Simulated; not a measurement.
Task: V$_{3}$Si (A15 (Cr3Si type), Pm-3n) is relaxed with r²SCAN in a plane-wave PAW code. What lattice parameters of the conventional cell result?

Result: a = 4.678 Å.

Task: Is it a metal or does it have a gap at this level?

Result: No gap at this level.

Measured, for comparison: a (Å) 4.724 [temperature not stated; as given in arXiv:2309.11055] against 4.678. The calculation is for a static lattice.

The r²SCAN relaxation kept the symmetry of its start. Spin order of the final state: ferromagnetic, the only order run, not a proven ground state. Other orbital occupations within this spin state were not tried.

Potentials: the later of the program's two PAW sets.
